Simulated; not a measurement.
# AlNH (doublet): inputs that go wrong at scale of all distances = 1.992

4 inputs are run for AlNH (doublet) as typed; the log has to tell whether the result can be used and what must change.

Method: the settings change from run to run; program: unnamed code, Gaussian basis.

23 further runs of the same task are left out: 3 for a known fault of the program, 1 for a mislabelled method, 18 that didn't finish, 1 set aside as unsound or not needed.

### Step 1. What is computed

The geometry derives from a PBE0/def2-TZVP stationary point (not a proven minimum). All distances are scaled together.

3 atoms, charge 0, spin multiplicity 2.

Atoms are counted from 1 here; the program's logs count them from 0.

No contacts short enough for the rule that draws bonds.

### Step 2. Attempt 1

Input file in.yaml:

```yaml
crystal:
  periodic: [false, false, false]
  atoms:
    - {symbol: Al, position_ang: [0.000000, 0.000000, 0.101259]}
    - {symbol: N, position_ang: [0.000000, 0.000000, -3.350068]}
    - {symbol: H, position_ang: [0.000000, 0.000000, 3.248809]}
basis:
  gaussian: {orbitals: cc-pVDZ}
magnetization: {spin_polarized: false, initial_magnetization: 1}
hamiltonian: {xc: pbe0}
correlation: {method: sc_nevpt2, electrons: outside_noble_gas, active_space: {window: {electrons: 3, orbitals: 3}}}
```

Started as:

```console
dft run in.yaml --threads 1 --pin off --events-out ev --progress --plain --max-ram 2393MiB
```

Standard output:

```text
Error: invalid value for `correlation.active_space`: it starts from restricted Hartree–Fock orbitals; set hamiltonian.xc: hf without magnetization.spin_polarized
```

Run time: 0.03 s. Hardware: 1 thread of Arm Neoverse V1, shared host.

**Diagnosis.** The run was refused. An active space is asked on a functional's orbitals. Cure: start from Hartree-Fock.

### Step 3. Attempt 2

Input file in.yaml:

```yaml
crystal:
  periodic: [false, false, false]
  atoms:
    - {symbol: Al, position_ang: [0.000000, 0.000000, 0.101259]}
    - {symbol: N, position_ang: [0.000000, 0.000000, -3.350068]}
    - {symbol: H, position_ang: [0.000000, 0.000000, 3.248809]}
basis:
  gaussian: {orbitals: cc-pVDZ}
magnetization: {spin_polarized: false, initial_magnetization: 1}
correlation: {active_space: {ras: {orbitals: [10, 1, 26], electrons: 22, max_holes: 2, max_particles: 2}, fixed_orbitals: true}}
```

The command is unchanged.

Standard output:

```text
Functional definition: HF
  name "HF"
  cite "Fock, Z. Phys. 61, 126 (1930) doi:10.1007/BF01340294"
  parent pbe
  exchange = exact_x
  correlation = 0
360 factors; integrals over basis functions are off by at most 8.0e-4 eV
mean field evaluation 1: about -8056.8479 eV, gradient 4.5e1 eV
mean field evaluation 2: about -8056.8518 eV, gradient 4.5e1 eV
mean field evaluation 4: about -8049.3100 eV, gradient 5.7e1 eV
mean field evaluation 8: about -8070.8487 eV, gradient 3.1e-1 eV
mean field evaluation 16: about -8062.8887 eV, gradient 1.8e1 eV
mean field evaluation 32: about -8065.8628 eV, gradient 7.8e0 eV
mean field evaluation 64: about -8070.7888 eV, gradient 2.8e-6 eV
mean field evaluation 96: about -8070.7927 eV, gradient 6.2e-1 eV
mean field evaluation 128: about -8070.8510 eV, gradient 9.0e-1 eV
mean field evaluation 160: about -8070.1949 eV, gradient 4.7e0 eV
mean field evaluation 192: about -8069.9468 eV, gradient 8.8e-1 eV
mean field evaluation 224: about -8069.7954 eV, gradient 5.4e0 eV
mean field evaluation 256: about -8069.9634 eV, gradient 2.3e-1 eV
mean field evaluation 288: about -8069.9660 eV, gradient 4.7e-2 eV
mean field -8070.85572610 eV, -296.5984773116 hartree, gradient 1.7e-6 eV, S^2 0.750000; 15 other end points of the search recorded, 0 dependent functions left out
reference -8070.85572610 eV, -296.5984773116 hartree; 11, 10 occupied and 26, 27 virtual orbitals, 360 factors
Error: 22 electrons in 37 orbitals form no window around the highest filled level of the reference
```

Wall time 1.4 s (1 thread of Arm Neoverse V1, shared host).

Diagnosis: The run stopped with an error. The electron count of the restricted space is wrong. Cure: count the correlated electrons again.

### Step 4. Attempt 3

Input file in.yaml:

```yaml
crystal:
  periodic: [false, false, false]
  atoms:
    - {symbol: Al, position_ang: [0.000000, 0.000000, 0.101259]}
    - {symbol: N, position_ang: [0.000000, 0.000000, -3.350068]}
    - {symbol: H, position_ang: [0.000000, 0.000000, 3.248809]}
basis:
  gaussian: {orbitals: cc-pVDZ}
magnetization: {spin_polarized: false, initial_magnetization: 1}
correlation: {method: sc_nevpt2, electrons: all, active_space: {window: {electrons: 3, orbitals: 3}, places: [1, 2]}}
```

Launched as before.

Standard output:

```text
Error: invalid value for `correlation.active_space`: name one of window, places and ras
```

Wall time 0.03 s (1 thread of Arm Neoverse V1, shared host).

**Diagnosis.** The run was refused. The active space is defined twice. To mend it, keep one definition.

### Step 5. Attempt 4

Input file in.yaml:

```yaml
crystal:
  periodic: [false, false, false]
  atoms:
    - {symbol: Al, position_ang: [0.000000, 0.000000, 0.101259]}
    - {symbol: N, position_ang: [0.000000, 0.000000, -3.350068]}
    - {symbol: H, position_ang: [0.000000, 0.000000, 3.248809]}
basis:
  gaussian: {orbitals: cc-pVDZ, fitting: {mean_field: def2-universal-jkfit}}
magnetization: {spin_polarized: false, initial_magnetization: 1}
correlation: {active_space: {window: {electrons: 4, orbitals: 3}}}
```

The command is unchanged.

Standard output:

```text
Functional definition: HF
  name "HF"
  cite "Fock, Z. Phys. 61, 126 (1930) doi:10.1007/BF01340294"
  parent pbe
  exchange = exact_x
  correlation = 0
223 factors; integrals over basis functions are off by at most 6.1e-1 eV
mean field evaluation 1: about -8056.8987 eV, gradient 4.5e1 eV
mean field evaluation 2: about -7980.7381 eV, gradient 7.6e1 eV
mean field evaluation 4: about -8051.8104 eV, gradient 5.7e1 eV
mean field evaluation 8: about -8070.8560 eV, gradient 1.0e-2 eV
mean field evaluation 16: about -8059.6505 eV, gradient 2.6e1 eV
mean field evaluation 32: about -8065.7611 eV, gradient 1.9e1 eV
mean field evaluation 64: about -8070.8529 eV, gradient 1.0e0 eV
mean field evaluation 96: about -8070.7891 eV, gradient 1.1e-6 eV
mean field evaluation 128: about -8063.7969 eV, gradient 6.6e0 eV
mean field evaluation 160: about -8069.9279 eV, gradient 1.3e0 eV
mean field -8070.85602072 eV, -296.5984881388 hartree, gradient 6.3e-6 eV, S^2 0.750000; 15 other end points of the search recorded, 0 dependent functions left out
reference -8070.85602072 eV, -296.5984881388 hartree; 11, 10 occupied and 26, 27 virtual orbitals, 223 factors
Error: 4 electrons in 3 orbitals form no window around the highest filled level of the reference
```

Run time: 1.2 s. Hardware: 1 thread of Arm Neoverse V1, shared host.

What is wrong: The run stopped with an error. The active window can't be built from these electrons and orbitals. Fix: choose counts that fit the spin, the electrons and the basis.

### Step 6. Summary

```csv
attempt,level,ended,cause,time
1,"NEVPT2(3,3)/cc-pVDZ",refused,an active space is asked on a functional's orbitals,0.03 s
2,CISD/cc-pVDZ,stopped by an error,the electron count of the restricted space is wrong,1.4 s
3,"NEVPT2(3,3)/cc-pVDZ",refused,the active space is defined twice,0.03 s
4,"CASSCF(4,3)/cc-pVDZ",stopped by an error,the active window can't be built from these electrons and orbitals,1.2 s
```

2 refused, 2 stopped by an error.
